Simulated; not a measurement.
**AlH₂− (singlet): one geometry, many settings at angle H2–Al1–H3 = 159.5°**

Aim: run AlH₂− (singlet) at one geometry under a spread of methods and options, and see what each costs and gives.

The runs use an electronic-structure code, Gaussian basis; the settings change from run to run.

13 further runs of the same task are left out: 7 that didn't finish, 6 set aside as unsound or not needed.

## Step 1: What is computed

The geometry derives from a PBE0/def2-TZVPD stationary point (not a proven minimum). One angle is set to the value named; bond lengths are kept.

3 atoms, charge -1, spin multiplicity 1.

Atoms are counted from 1 here; the program's logs count them from 0.

Bond lengths: Al1–H2 1.697 Å, Al1–H3 1.697 Å. Angles: H2–Al1–H3 159.5°.

## Step 2: CCSD(T)/6-31++G**

in.yaml

```yaml
crystal:
  periodic: [false, false, false]
  atoms:
    - {symbol: Al, position_ang: [0.000000, -0.020990, 0.000000]}
    - {symbol: H, position_ang: [0.000000, 0.280946, -1.669734]}
    - {symbol: H, position_ang: [0.000000, 0.280947, 1.669734]}
basis:
  gaussian: {orbitals: "6-31++G**"}
total_charge: -1
magnetization: {spin_polarized: false}
hamiltonian: {xc: {name: PBE0}}
correlation: {method: ccsd_t, electrons: all}
```

Run with:

```
$ dft run in.yaml --threads 1 --pin off --events-out ev --progress --plain --max-ram 2393MiB
```

Log (excerpt; [...] marks lines left out):

```text
Functional definition: PBE0
  name "PBE0"
  cite "Adamo & Barone, J. Chem. Phys. 110, 6158 (1999) doi:10.1063/1.478522"
  cite "Perdew, Burke & Ernzerhof, Phys. Rev. Lett. 77, 3865 (1996) doi:10.1103/PhysRevLett.77.3865"
  parent pbe
[...]
295 factors; integrals over basis functions are off by at most 1.5e-3 eV
[...]
mean field -6623.14554303 eV, -243.3961093772 hartree, gradient 3.7e-6 eV, S^2 0.000000; 6 other end points of the search recorded, 0 dependent functions left out; unrestricted orbitals would lower it
reference -6610.70153574 eV, -242.9388005441 hartree; 8, 8 occupied and 27, 27 virtual orbitals, 295 factors
second order -2.34373990 eV of doubles, -0.11134639 eV of singles
cycle   1  -2.78771790 eV  change   -3.4e-1 eV  update   6.9e-2
[...]
cycle  14  -3.02007401 eV  change    5.3e-6 eV  update   1.2e-5
perturbative correction -0.09741019 eV, -0.0035797585 hartree
Total energy: -6613.81901994 eV, -243.0533659754 hartree
```

Run time: 1.8 s. Hardware: 1 thread of Arm Neoverse V2, shared host.

From the report: correlation -3.1175 eV; T1 0.023; largest double amplitude 0.13. The orbitals are Kohn-Sham ones, so correlation energy and T1 don't compare with those on Hartree-Fock orbitals.

## Step 3: BCCD on RHF/x2c-TZVPPall

in.yaml: that of step 2 with these lines changed.

```diff
@@ -7,6 +7,5 @@
 basis:
-  gaussian: {orbitals: "6-31++G**"}
+  gaussian: {orbitals: x2c-TZVPPall}
 total_charge: -1
 magnetization: {spin_polarized: false}
-hamiltonian: {xc: {name: PBE0}}
-correlation: {method: ccsd_t, electrons: all}
+correlation: {method: bccd, electrons: outside_noble_gas}
```

The command is unchanged.

Log (excerpt; [...] marks lines left out):

```text
Functional definition: HF
  name "HF"
  cite "Fock, Z. Phys. 61, 126 (1930) doi:10.1007/BF01340294"
  parent pbe
[...]
394 factors; integrals over basis functions are off by at most 9.8e-4 eV
[...]
mean field -6622.92549462 eV, -243.3880227472 hartree, gradient 4.6e-6 eV, S^2 0.000000; 6 other end points of the search recorded, 0 dependent functions left out; unrestricted orbitals would lower it
[...]
determinant -6622.92549462 eV, -243.3880227472 hartree, with singles and doubles -6626.52625553 eV, -243.5203482701 hartree
determinant -6622.13364351 eV, -243.3589227557 hartree, with singles and doubles -6625.93084585 eV, -243.4984673677 hartree
5 core orbitals not correlated: weight in the atoms' cores, before any rotation towards them, 1.000 or more for the frozen orbitals, at most 0.000 for the correlated occupied ones
reference -6622.92549462 eV, -243.3880227472 hartree; 3, 3 occupied and 62, 62 virtual orbitals, 394 factors
second order -2.70140892 eV of doubles, -0.00000000 eV of singles
cycle   1  -3.48473047 eV  change   -1.5e-1 eV  update   2.4e-2
[...]
cycle  12  -3.49737369 eV  change    1.7e-6 eV  update   7.5e-6
Total energy: -6626.42286831 eV, -243.5165488596 hartree
Relativity: scalar
```

Wall time 1.3 s (1 thread of Arm Neoverse V2, shared host).

From the report: correlation -3.4974 eV; largest double amplitude 0.23.

## Step 4: CCSD(T) on UHF/aug-cc-pVDZ

in.yaml

```yaml
crystal:
  periodic: [false, false, false]
  atoms:
    - {symbol: Al, position_ang: [0.000000, -0.020990, 0.000000]}
    - {symbol: H, position_ang: [0.000000, 0.280946, -1.669734]}
    - {symbol: H, position_ang: [0.000000, 0.280947, 1.669734]}
basis:
  gaussian: {orbitals: aug-cc-pVDZ, fitting: {mean_field: def2-universal-jkfit}}
total_charge: -1
magnetization: {spin_polarized: true, initial_magnetization: 0}
correlation: {method: ccsd_t, electrons: all}
accuracy: high
output: {forces: true}
```

Same command.

Log (excerpt; [...] marks lines left out):

```text
Functional definition: HF
  name "HF"
  cite "Fock, Z. Phys. 61, 126 (1930) doi:10.1007/BF01340294"
  parent pbe
[...]
164 factors; integrals over basis functions are off by at most 4.4e-1 eV
[...]
mean field -6612.10168012 eV, -242.9902549011 hartree, gradient 2.5e-8 eV, S^2 0.984630; 35 other end points of the search recorded, 0 dependent functions left out
determinant -6612.10168012 eV, -242.9902549011 hartree, with singles and doubles -6614.98879633 eV, -243.0963544648 hartree
determinant -6612.02557623 eV, -242.9874581346 hartree, with singles and doubles -6614.94525168 eV, -243.0947542284 hartree
determinant -6611.64843022 eV, -242.9735982744 hartree, with singles and doubles -6614.58763106 eV, -243.0816119128 hartree
determinant -6611.37891208 eV, -242.9636936655 hartree, with singles and doubles -6613.84710910 eV, -243.0543982327 hartree
[...]
determinant -6610.76347133 eV, -242.9410766350 hartree, with singles and doubles -6614.17963161 eV, -243.0666182096 hartree
reference -6612.10168012 eV, -242.9902549011 hartree; 8, 8 occupied and 37, 37 virtual orbitals, 164 factors
second order -2.14379006 eV of doubles, -0.00000000 eV of singles
cycle   1  -2.90341459 eV  change   -6.6e-8 eV  update   5.6e-6
[...]
cycle  28  -2.90340895 eV  change  -8.1e-10 eV  update   1.6e-9
perturbative correction -0.11758987 eV, -0.0043213482 hartree
WARN: the results are in doubt because among natural orbitals full CI differs from the method by +0.525 eV
[...]
Total energy: -6615.12267895 eV, -243.1012745603 hartree
Atom 0 at     0.000000    -0.020990     0.000000 Å, force    -0.000000    -1.400983     0.000000 eV/Å
Atom 1 at     0.000000     0.280946    -1.669734 Å, force     0.000000     0.700492     0.873092 eV/Å
Atom 2 at     0.000000     0.280947     1.669734 Å, force     0.000000     0.700491    -0.873093 eV/Å
Dipole moment:     0.000000     0.410486    -0.000000 e Å
In doubt: among natural orbitals full CI differs from the method by +0.525 eV
```

Wall time 27 s (1 thread of Arm Neoverse V2, shared host).

From the report: ⟨S²⟩ of the determinant 0.985 (pure singlet: 0.00); correlation -3.0210 eV; T1 0.030; largest double amplitude 0.09. The determinant is far from a pure spin state, so its energy mixes those of several spin states (harmless only where they are near-degenerate, as at dissociation). The program marks this result as in doubt; its last lines say why.

## Step 5: CCSDT on RHF/cc-pVTZ

in.yaml

```yaml
crystal:
  periodic: [false, false, false]
  atoms:
    - {symbol: Al, position_ang: [0.000000, -0.020990, 0.000000]}
    - {symbol: H, position_ang: [0.000000, 0.280946, -1.669734]}
    - {symbol: H, position_ang: [0.000000, 0.280947, 1.669734]}
basis:
  gaussian: {orbitals: cc-pVTZ}
total_charge: -1
magnetization: {spin_polarized: false}
correlation: {method: ccsdt, electrons: outside_noble_gas, diis_vectors: 2}
output: {forces: true}
```

The command is unchanged.

Log (excerpt; [...] marks lines left out):

```text
Functional definition: HF
  name "HF"
  cite "Fock, Z. Phys. 61, 126 (1930) doi:10.1007/BF01340294"
  parent pbe
[...]
704 factors; integrals over basis functions are off by at most 1.8e-7 eV
[...]
mean field -6611.19019403 eV, -242.9567584050 hartree, gradient 2.0e-6 eV, S^2 0.000000; 7 other end points of the search recorded, 0 dependent functions left out; unrestricted orbitals would lower it
determinant -6611.19019403 eV, -242.9567584050 hartree, with singles and doubles -6614.79157137 eV, -243.0891065810 hartree
determinant -6610.41518661 eV, -242.9282774075 hartree, with singles and doubles -6614.20718952 eV, -243.0676309441 hartree
determinant -6607.70679013 eV, -242.8287456728 hartree, with singles and doubles -6611.26285059 eV, -242.9594284843 hartree
5 core orbitals not correlated: weight in the atoms' cores, before any rotation towards them, 1.000 or more for the frozen orbitals, at most 0.000 for the correlated occupied ones
reference -6611.19019403 eV, -242.9567584050 hartree; 3, 3 occupied and 54, 54 virtual orbitals, 704 factors
second order -2.70588138 eV of doubles, -0.00000000 eV of singles
cycle   1  -3.19194141 eV  change   -4.9e-1 eV  update   8.5e-2
[...]
cycle  57  -3.69440359 eV  change    2.0e-7 eV  update   1.4e-7
[...]
Total energy: -6614.88459762 eV, -243.0925252328 hartree
Atom 0 at     0.000000    -0.020990     0.000000 Å, force     0.000000    -2.622859     0.000001 eV/Å
Atom 1 at     0.000000     0.280946    -1.669734 Å, force    -0.000000     1.311430     0.660012 eV/Å
Atom 2 at     0.000000     0.280947     1.669734 Å, force    -0.000000     1.311430    -0.660013 eV/Å
Dipole moment:    -0.000000     0.523294    -0.000000 e Å
```

Wall time 58 s (1 thread of Arm Neoverse V2, shared host); peak memory 0.31 GiB.

From the report: correlation -3.6944 eV; T1 0.029; largest double amplitude 0.40.

## Step 6: CCSDT on RHF/pcseg-2

in.yaml: that of step 5 with these lines changed.

```diff
@@ -7,6 +7,7 @@
 basis:
-  gaussian: {orbitals: cc-pVTZ}
+  gaussian: {orbitals: pcseg-2}
 total_charge: -1
 magnetization: {spin_polarized: false}
-correlation: {method: ccsdt, electrons: outside_noble_gas, diis_vectors: 2}
+correlation: {method: ccsdt, electrons: outside_noble_gas}
+scf: {lower_state_search: off}
 output: {forces: true}
```

Same command.

Log (excerpt; [...] marks lines left out):

```text
Functional definition: HF
  name "HF"
  cite "Fock, Z. Phys. 61, 126 (1930) doi:10.1007/BF01340294"
  parent pbe
[...]
736 factors; integrals over basis functions are off by at most 1.9e-7 eV
[...]
mean field -6611.13615856 eV, -242.9547726382 hartree, gradient 4.3e-6 eV, S^2 0.000000; 0 other end points of the search recorded, 0 dependent functions left out; unrestricted orbitals would lower it
5 core orbitals not correlated: weight in the atoms' cores, before any rotation towards them, 1.000 or more for the frozen orbitals, at most 0.000 for the correlated occupied ones
reference -6611.13615856 eV, -242.9547726382 hartree; 3, 3 occupied and 54, 54 virtual orbitals, 736 factors
second order -2.35404449 eV of doubles, -0.00000000 eV of singles
cycle   1  -2.76636736 eV  change   -4.1e-1 eV  update   7.9e-2
[...]
cycle  21  -3.17945621 eV  change    2.3e-7 eV  update   2.2e-7
[...]
Total energy: -6614.31561477 eV, -243.0716154986 hartree
Atom 0 at     0.000000    -0.020990     0.000000 Å, force    -0.000000    -2.910362     0.000001 eV/Å
Atom 1 at     0.000000     0.280946    -1.669734 Å, force     0.000000     1.455181     0.670225 eV/Å
Atom 2 at     0.000000     0.280947     1.669734 Å, force     0.000000     1.455181    -0.670226 eV/Å
Dipole moment:     0.000000     0.546938    -0.000000 e Å
Checks for a lower state left out: starts, cluster_reference, orbital_swaps, neighbouring_geometries, increment
```

It took 42 s on 1 thread of Arm Neoverse V2, shared host; peak memory 0.31 GiB.

From the report: correlation -3.1795 eV; T1 0.048; largest double amplitude 0.34.

## Step 7: All runs side by side

 † marks a result that the program doubts.

| level | correlated | functions | energy (eV) | time |
| --- | --- | --- | --- | --- |
| CCSD(T)/6-31++G** (on PBE0 orbitals) | all | 35 | -6613.8190 | 1.8 s |
| BCCD on RHF/x2c-TZVPPall | outside noble gas | 70 | -6626.4229 | 1.3 s |
| CCSD(T) on UHF/aug-cc-pVDZ † | all | 45 | -6615.1227 | 27 s |
| CCSDT on RHF/cc-pVTZ | outside noble gas | 62 | -6614.8846 | 58 s |
| CCSDT on RHF/pcseg-2 | outside noble gas | 62 | -6614.3156 | 42 s |

## Step 8: What came out

| quantity | value |
| --- | --- |
| runs | 5 |
| quickest | BCCD on RHF/x2c-TZVPPall, 1.3 s |
| slowest | CCSDT on RHF/cc-pVTZ, 58 s |

In words: Total energies in different bases, with other cores or another treatment of relativity can't be set against each other. CCSDT on RHF/cc-pVTZ took 44 times as long as BCCD on RHF/x2c-TZVPPall; the jobs differ in more than the method.
